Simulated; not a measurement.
Problem. Ge (diamond, space group No. 227) is relaxed with plane-wave PAW r²SCAN+D4. What lattice parameters of the conventional cell result?

Solution. a = 5.656 Å.

Problem. Is it a metal or does it have a gap at this level?

Solution. A gap of 0.46 eV, direct.

Measured, for comparison: gap (eV) 0.79 [static lattice; as given in Anna Miglio, Véronique Brousseau-Couture, Emile Godbout et al., npj Computational Materials (2020), arXiv:2011.12765] against 0.46 (no spin–orbit coupling); a (Å) 5.644 [static lattice; 0 K; as given in Daniel Mejia-Rodriguez, S. B. Trickey, Physical review. B. (2018), arXiv:1807.09216] against 5.656. The calculation is for a static lattice.

Space group Fd-3m (diamond). Symmetry was held in the r²SCAN+D4 relaxation. Spin–orbit coupling is left out wherever it is not named.

Potentials: the later of the program's two PAW sets.
